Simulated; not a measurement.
# Al2H (doublet): B3LYP, BHLYP, wB97M-V, B2PLYP over a scan of the angle Al2–Al1–H3, cc-pVDZ, part 2 of 3

Gaussian basis; cc-pVDZ, all electrons in the functionals, frozen cores in the correlation of double hybrids and RPA.

## 13. BHLYP, 143.7°

Contents of in.yaml:

```yaml
crystal:
  periodic: [false, false, false]
  atoms:
    - {symbol: Al, position_ang: [-0.446094, 0.000000, 0.335027]}
    - {symbol: Al, position_ang: [0.387788, 0.000000, -2.208718]}
    - {symbol: H, position_ang: [0.058306, 0.000000, 1.873691]}
basis:
  gaussian: {orbitals: cc-pVDZ}
magnetization: {spin_polarized: true, initial_magnetization: 1}
hamiltonian: {xc: {name: BHLYP}}
```

The run is started by

```console
dft run in.yaml --threads 1 --pin off --events-out ev --progress --plain --max-ram 2393MiB
```

The log of the run, cut to the lines that bear on the results:

```text
Functional definition: BHLYP
  name "BHLYP"
  cite "Becke, J. Chem. Phys. 98, 1372 (1993) doi:10.1063/1.464304"
  cite "Becke, Phys. Rev. A 38, 3098 (1988) doi:10.1103/PhysRevA.38.3098"
  cite "Lee, Yang & Parr, Phys. Rev. B 37, 785 (1988) doi:10.1103/PhysRevB.37.785"
[...]
406 factors; integrals over basis functions are off by at most 9.3e-4 eV
[...]
mean field -13207.71157928 eV, -485.3744480302 hartree, gradient 5.8e-6 eV, S^2 0.794920; 4 other end points of the search recorded, 0 dependent functions left out
reference -13207.71171746 eV, -485.3744531080 hartree; 14, 13 occupied and 27, 28 virtual orbitals, 406 factors
Total energy: -13207.71171746 eV, -485.3744531080 hartree
```

It took 2.3 s on 1 thread of Arm Neoverse V1, shared host.

From the report: ⟨S²⟩ of the determinant 0.795 (pure doublet: 0.75).

## 14. BHLYP, 156.5°

Contents of in.yaml:

```yaml
crystal:
  periodic: [false, false, false]
  atoms:
    - {symbol: Al, position_ang: [-0.291626, 0.000000, 0.345181]}
    - {symbol: Al, position_ang: [0.253510, 0.000000, -2.275663]}
    - {symbol: H, position_ang: [0.038116, 0.000000, 1.930481]}
basis:
  gaussian: {orbitals: cc-pVDZ}
magnetization: {spin_polarized: true, initial_magnetization: 1}
hamiltonian: {xc: {name: BHLYP}}
```

Same command.

The log of the run, cut to the lines that bear on the results:

```text
Functional definition: BHLYP
  name "BHLYP"
  cite "Becke, J. Chem. Phys. 98, 1372 (1993) doi:10.1063/1.464304"
  cite "Becke, Phys. Rev. A 38, 3098 (1988) doi:10.1103/PhysRevA.38.3098"
  cite "Lee, Yang & Parr, Phys. Rev. B 37, 785 (1988) doi:10.1103/PhysRevB.37.785"
[...]
406 factors; integrals over basis functions are off by at most 9.6e-4 eV
[...]
mean field -13207.70795755 eV, -485.3743149339 hartree, gradient 7.1e-6 eV, S^2 0.775448; 4 other end points of the search recorded, 0 dependent functions left out
reference -13207.70809562 eV, -485.3743200079 hartree; 14, 13 occupied and 27, 28 virtual orbitals, 406 factors
Total energy: -13207.70809562 eV, -485.3743200079 hartree
```

It took 2.4 s on 1 thread of Arm Neoverse V1, shared host.

From the report: ⟨S²⟩ of the determinant 0.775 (pure doublet: 0.75).

## 15. BHLYP, 180.0°

Contents of in.yaml:

```yaml
crystal:
  periodic: [false, false, false]
  atoms:
    - {symbol: Al, position_ang: [0.000000, 0.000000, 0.352569]}
    - {symbol: Al, position_ang: [0.000000, 0.000000, -2.324369]}
    - {symbol: H, position_ang: [0.000000, 0.000000, 1.971799]}
basis:
  gaussian: {orbitals: cc-pVDZ}
magnetization: {spin_polarized: true, initial_magnetization: 1}
hamiltonian: {xc: {name: BHLYP}}
```

Same command.

The log of the run, cut to the lines that bear on the results:

```text
Functional definition: BHLYP
  name "BHLYP"
  cite "Becke, J. Chem. Phys. 98, 1372 (1993) doi:10.1063/1.464304"
  cite "Becke, Phys. Rev. A 38, 3098 (1988) doi:10.1103/PhysRevA.38.3098"
  cite "Lee, Yang & Parr, Phys. Rev. B 37, 785 (1988) doi:10.1103/PhysRevB.37.785"
[...]
406 factors; integrals over basis functions are off by at most 1.0e-3 eV
[...]
mean field -13207.69893825 eV, -485.3739834810 hartree, gradient 1.8e-5 eV, S^2 0.756081; 1 other end points of the search recorded, 0 dependent functions left out
reference -13207.69907786 eV, -485.3739886112 hartree; 14, 13 occupied and 27, 28 virtual orbitals, 406 factors
Total energy: -13207.69907786 eV, -485.3739886112 hartree
```

It took 1.6 s on 1 thread of Arm Neoverse V1, shared host.

From the report: ⟨S²⟩ of the determinant 0.756 (pure doublet: 0.75).

## 16. wB97M-V, 69.8°

Contents of in.yaml:

```yaml
crystal:
  periodic: [false, false, false]
  atoms:
    - {symbol: Al, position_ang: [-1.101970, 0.000000, 0.734771]}
    - {symbol: Al, position_ang: [1.093526, 0.000000, -0.796828]}
    - {symbol: H, position_ang: [0.226045, 0.000000, 1.661207]}
basis:
  gaussian: {orbitals: cc-pVDZ}
magnetization: {spin_polarized: true, initial_magnetization: 1}
hamiltonian: {xc: {name: wB97M-V}}
output: {forces: true, orbitals: {seedname: orbitals}}
```

Launched as before.

The log of the run:

```text
Functional definition: wB97M-V
  name "wB97M-V"
  cite "Mardirossian & Head-Gordon, J. Chem. Phys. 144, 214110 (2016) doi:10.1063/1.4952647"
  cite "Becke, J. Chem. Phys. 107, 8554 (1997) doi:10.1063/1.475007"
  cite "Vydrov & Van Voorhis, J. Chem. Phys. 133, 244103 (2010) doi:10.1063/1.3521275"
  # Of w^i u^j: cxij and so on, Table III.
  parameter omega = 0.3/bohr
  parameter cx = 0.15
  parameter cx01 = 1.007
  parameter cx10 = 0.259
  parameter css00 = 0.443
  parameter css04 = -1.437
  parameter css10 = -4.535
  parameter css20 = -3.390
  parameter css43 = 4.278
  parameter cos00 = 1.000
  parameter cos10 = 1.358
  parameter cos20 = 2.924
  parameter cos21 = -8.812
  parameter cos60 = -1.390
  parameter cos61 = 9.142
  parameter b = 6.0
  parameter c = 0.01
  gx(w, u) = 1 - cx + cx01*u + cx10*w
  gss(w, u) = css00 + css04*u^4 + css10*w + css20*w^2 + css43*w^4*u^3
  gos(w, u) = cos00 + cos10*w + (cos20 + cos21*u)*w^2 + (cos60 + cos61*u)*w^6
  exchange = spin_sum(e_x_unif_sr(omega)*gx(b97_w, b97_u_x)) + cx*exact_x_sr(omega) + exact_x_lr(omega)
  correlation = spin_sum(e_c_pw_mod_same_spin*gss(b97_w, b97_u_same))
      + integral(e_c_pw_mod_opposite_spin*gos(b97_w_opposite, b97_u_opposite)) + vv10(b, c)
406 factors; integrals over basis functions are off by at most 1.1e-3 eV
151 factors; integrals over basis functions are off by at most 7.9e-6 eV
mean field evaluation 1: about -13205.7819 eV, gradient 6.9e0 eV
mean field evaluation 2: about -13206.3300 eV, gradient 3.1e0 eV
mean field evaluation 4: about -13206.4509 eV, gradient 5.7e-1 eV
mean field evaluation 8: about -13206.4794 eV, gradient 1.7e-1 eV
mean field evaluation 16: about -13206.4835 eV, gradient 6.2e-3 eV
mean field evaluation 32: about -13206.4834 eV, gradient 2.2e-1 eV
mean field evaluation 64: about -13205.6207 eV, gradient 3.2e0 eV
mean field -13206.56883183 eV, -485.3324528358 hartree, gradient 1.0e-6 eV, S^2 0.757306; 6 other end points of the search recorded, 0 dependent functions left out
the calculation of the forces begins
reference -13206.56886718 eV, -485.3324541348 hartree; 14, 13 occupied and 27, 28 virtual orbitals, 406 factors
Total energy: -13206.56886718 eV, -485.3324541348 hartree
Atom 0 at    -1.101970     0.000000     0.734771 Å, force    -1.142978     0.000000    -0.363160 eV/Å
Atom 1 at     1.093526     0.000000    -0.796828 Å, force     0.205934     0.000000     0.081179 eV/Å
Atom 2 at     0.226045     0.000000     1.661207 Å, force     0.937044     0.000000     0.281981 eV/Å
Dipole moment:     0.256309     0.000000    -0.251363 e Å
```

It took 33 s on 1 thread of Arm Neoverse V1, shared host.

From the report: ⟨S²⟩ of the determinant 0.757 (pure doublet: 0.75).

## 17. wB97M-V, 85.5°

Contents of in.yaml:

```yaml
crystal:
  periodic: [false, false, false]
  atoms:
    - {symbol: Al, position_ang: [-0.986648, 0.000000, 0.871741]}
    - {symbol: Al, position_ang: [0.979088, 0.000000, -0.945366]}
    - {symbol: H, position_ang: [0.202389, 0.000000, 1.970876]}
basis:
  gaussian: {orbitals: cc-pVDZ}
magnetization: {spin_polarized: true, initial_magnetization: 1}
hamiltonian: {xc: {name: wB97M-V}}
output: {orbitals: {seedname: orbitals}}
```

The command is unchanged.

The log of the run, cut to the lines that bear on the results:

```text
Functional definition: wB97M-V
  name "wB97M-V"
  cite "Mardirossian & Head-Gordon, J. Chem. Phys. 144, 214110 (2016) doi:10.1063/1.4952647"
  cite "Becke, J. Chem. Phys. 107, 8554 (1997) doi:10.1063/1.475007"
  cite "Vydrov & Van Voorhis, J. Chem. Phys. 133, 244103 (2010) doi:10.1063/1.3521275"
  # Of w^i u^j: cxij and so on, Table III.
[...]
  gx(w, u) = 1 - cx + cx01*u + cx10*w
[...]
406 factors; integrals over basis functions are off by at most 1.2e-3 eV
151 factors; integrals over basis functions are off by at most 7.8e-6 eV
[...]
mean field -13206.48989852 eV, -485.3295520904 hartree, gradient 3.7e-6 eV, S^2 0.760815; 5 other end points of the search recorded, 0 dependent functions left out
reference -13206.48993477 eV, -485.3295534223 hartree; 14, 13 occupied and 27, 28 virtual orbitals, 406 factors
Total energy: -13206.48993477 eV, -485.3295534223 hartree
```

Run time: 22 s. Hardware: 1 thread of Arm Neoverse V1, shared host.

From the report: ⟨S²⟩ of the determinant 0.761 (pure doublet: 0.75).

## 18. wB97M-V, 107.6°

Contents of in.yaml:

```yaml
crystal:
  periodic: [false, false, false]
  atoms:
    - {symbol: Al, position_ang: [-0.793548, 0.000000, 1.036328]}
    - {symbol: Al, position_ang: [0.787467, 0.000000, -1.123854]}
    - {symbol: H, position_ang: [0.162779, 0.000000, 2.342983]}
basis:
  gaussian: {orbitals: cc-pVDZ}
magnetization: {spin_polarized: true, initial_magnetization: 1}
hamiltonian: {xc: {name: wB97M-V}}
output: {orbitals: {seedname: orbitals}}
```

Launched as before.

The log of the run, cut to the lines that bear on the results:

```text
Functional definition: wB97M-V
  name "wB97M-V"
  cite "Mardirossian & Head-Gordon, J. Chem. Phys. 144, 214110 (2016) doi:10.1063/1.4952647"
  cite "Becke, J. Chem. Phys. 107, 8554 (1997) doi:10.1063/1.475007"
  cite "Vydrov & Van Voorhis, J. Chem. Phys. 133, 244103 (2010) doi:10.1063/1.3521275"
  # Of w^i u^j: cxij and so on, Table III.
[...]
  gx(w, u) = 1 - cx + cx01*u + cx10*w
[...]
406 factors; integrals over basis functions are off by at most 1.1e-3 eV
151 factors; integrals over basis functions are off by at most 8.9e-6 eV
[...]
mean field -13206.51555359 eV, -485.3304948967 hartree, gradient 1.9e-6 eV, S^2 0.766204; 5 other end points of the search recorded, 0 dependent functions left out
reference -13206.51559060 eV, -485.3304962566 hartree; 14, 13 occupied and 27, 28 virtual orbitals, 406 factors
Total energy: -13206.51559060 eV, -485.3304962566 hartree
```

Run time: 23 s. Hardware: 1 thread of Arm Neoverse V1, shared host.

From the report: ⟨S²⟩ of the determinant 0.766 (pure doublet: 0.75).

## 19. wB97M-V, 125.4°

Contents of in.yaml:

```yaml
crystal:
  periodic: [false, false, false]
  atoms:
    - {symbol: Al, position_ang: [-0.616249, 0.000000, 1.141195]}
    - {symbol: Al, position_ang: [0.611527, 0.000000, -1.237578]}
    - {symbol: H, position_ang: [0.126410, 0.000000, 2.580071]}
basis:
  gaussian: {orbitals: cc-pVDZ}
magnetization: {spin_polarized: true, initial_magnetization: 1}
hamiltonian: {xc: {name: wB97M-V}}
output: {orbitals: {seedname: orbitals}}
```

Same command.

The log of the run, cut to the lines that bear on the results:

```text
Functional definition: wB97M-V
  name "wB97M-V"
  cite "Mardirossian & Head-Gordon, J. Chem. Phys. 144, 214110 (2016) doi:10.1063/1.4952647"
  cite "Becke, J. Chem. Phys. 107, 8554 (1997) doi:10.1063/1.475007"
  cite "Vydrov & Van Voorhis, J. Chem. Phys. 133, 244103 (2010) doi:10.1063/1.3521275"
  # Of w^i u^j: cxij and so on, Table III.
[...]
  gx(w, u) = 1 - cx + cx01*u + cx10*w
[...]
406 factors; integrals over basis functions are off by at most 1.0e-3 eV
151 factors; integrals over basis functions are off by at most 1.7e-5 eV
[...]
mean field -13206.56524818 eV, -485.3323211390 hartree, gradient 6.7e-6 eV, S^2 0.763394; 6 other end points of the search recorded, 0 dependent functions left out
reference -13206.56528561 eV, -485.3323225146 hartree; 14, 13 occupied and 27, 28 virtual orbitals, 406 factors
Total energy: -13206.56528561 eV, -485.3323225146 hartree
```

Run time: 23 s. Hardware: 1 thread of Arm Neoverse V1, shared host.

From the report: ⟨S²⟩ of the determinant 0.763 (pure doublet: 0.75).

## 20. wB97M-V, 143.7°

Contents of in.yaml:

```yaml
crystal:
  periodic: [false, false, false]
  atoms:
    - {symbol: Al, position_ang: [-0.446094, 0.000000, 0.335027]}
    - {symbol: Al, position_ang: [0.387788, 0.000000, -2.208718]}
    - {symbol: H, position_ang: [0.058306, 0.000000, 1.873691]}
basis:
  gaussian: {orbitals: cc-pVDZ}
magnetization: {spin_polarized: true, initial_magnetization: 1}
hamiltonian: {xc: {name: wB97M-V}}
output: {forces: true, orbitals: {seedname: orbitals}}
```

Launched as before.

The log of the run:

```text
Functional definition: wB97M-V
  name "wB97M-V"
  cite "Mardirossian & Head-Gordon, J. Chem. Phys. 144, 214110 (2016) doi:10.1063/1.4952647"
  cite "Becke, J. Chem. Phys. 107, 8554 (1997) doi:10.1063/1.475007"
  cite "Vydrov & Van Voorhis, J. Chem. Phys. 133, 244103 (2010) doi:10.1063/1.3521275"
  # Of w^i u^j: cxij and so on, Table III.
  parameter omega = 0.3/bohr
  parameter cx = 0.15
  parameter cx01 = 1.007
  parameter cx10 = 0.259
  parameter css00 = 0.443
  parameter css04 = -1.437
  parameter css10 = -4.535
  parameter css20 = -3.390
  parameter css43 = 4.278
  parameter cos00 = 1.000
  parameter cos10 = 1.358
  parameter cos20 = 2.924
  parameter cos21 = -8.812
  parameter cos60 = -1.390
  parameter cos61 = 9.142
  parameter b = 6.0
  parameter c = 0.01
  gx(w, u) = 1 - cx + cx01*u + cx10*w
  gss(w, u) = css00 + css04*u^4 + css10*w + css20*w^2 + css43*w^4*u^3
  gos(w, u) = cos00 + cos10*w + (cos20 + cos21*u)*w^2 + (cos60 + cos61*u)*w^6
  exchange = spin_sum(e_x_unif_sr(omega)*gx(b97_w, b97_u_x)) + cx*exact_x_sr(omega) + exact_x_lr(omega)
  correlation = spin_sum(e_c_pw_mod_same_spin*gss(b97_w, b97_u_same))
      + integral(e_c_pw_mod_opposite_spin*gos(b97_w_opposite, b97_u_opposite)) + vv10(b, c)
406 factors; integrals over basis functions are off by at most 9.3e-4 eV
151 factors; integrals over basis functions are off by at most 2.4e-5 eV
mean field evaluation 1: about -13206.0373 eV, gradient 6.1e0 eV
mean field evaluation 2: about -13206.4944 eV, gradient 2.2e0 eV
mean field evaluation 4: about -13206.5538 eV, gradient 4.8e-1 eV
mean field evaluation 8: about -13206.5715 eV, gradient 7.0e-2 eV
mean field evaluation 16: about -13206.5721 eV, gradient 1.3e-3 eV
mean field evaluation 32: about -13206.5888 eV, gradient 3.5e-1 eV
mean field evaluation 64: about -13206.5002 eV, gradient 1.1e0 eV
mean field -13206.60938653 eV, -485.3339431935 hartree, gradient 8.4e-9 eV, S^2 0.757442; 5 other end points of the search recorded, 0 dependent functions left out
the calculation of the forces begins
reference -13206.60942377 eV, -485.3339445620 hartree; 14, 13 occupied and 27, 28 virtual orbitals, 406 factors
Total energy: -13206.60942377 eV, -485.3339445620 hartree
Atom 0 at    -0.446094     0.000000     0.335027 Å, force     0.045795    -0.000000     0.085982 eV/Å
Atom 1 at     0.387788     0.000000    -2.208718 Å, force     0.005902     0.000000    -0.155357 eV/Å
Atom 2 at     0.058306     0.000000     1.873691 Å, force    -0.051697     0.000000     0.069374 eV/Å
Dipole moment:     0.015164     0.000000    -0.079120 e Å
```

It took 30 s on 1 thread of Arm Neoverse V1, shared host.

From the report: ⟨S²⟩ of the determinant 0.757 (pure doublet: 0.75).

## 21. wB97M-V, 156.5°

Contents of in.yaml:

```yaml
crystal:
  periodic: [false, false, false]
  atoms:
    - {symbol: Al, position_ang: [-0.291626, 0.000000, 0.345181]}
    - {symbol: Al, position_ang: [0.253510, 0.000000, -2.275663]}
    - {symbol: H, position_ang: [0.038116, 0.000000, 1.930481]}
basis:
  gaussian: {orbitals: cc-pVDZ}
magnetization: {spin_polarized: true, initial_magnetization: 1}
hamiltonian: {xc: {name: wB97M-V}}
output: {orbitals: {seedname: orbitals}}
```

Launched as before.

The log of the run, cut to the lines that bear on the results:

```text
Functional definition: wB97M-V
  name "wB97M-V"
  cite "Mardirossian & Head-Gordon, J. Chem. Phys. 144, 214110 (2016) doi:10.1063/1.4952647"
  cite "Becke, J. Chem. Phys. 107, 8554 (1997) doi:10.1063/1.475007"
  cite "Vydrov & Van Voorhis, J. Chem. Phys. 133, 244103 (2010) doi:10.1063/1.3521275"
  # Of w^i u^j: cxij and so on, Table III.
[...]
  gx(w, u) = 1 - cx + cx01*u + cx10*w
[...]
406 factors; integrals over basis functions are off by at most 9.6e-4 eV
151 factors; integrals over basis functions are off by at most 1.8e-5 eV
[...]
mean field -13206.63037707 eV, -485.3347145818 hartree, gradient 5.1e-6 eV, S^2 0.753864; 6 other end points of the search recorded, 0 dependent functions left out
reference -13206.63041420 eV, -485.3347159461 hartree; 14, 13 occupied and 27, 28 virtual orbitals, 406 factors
Total energy: -13206.63041420 eV, -485.3347159461 hartree
```

Run time: 25 s. Hardware: 1 thread of Arm Neoverse V1, shared host.

From the report: ⟨S²⟩ of the determinant 0.754 (pure doublet: 0.75).

(Continued in part 3 of 3.)
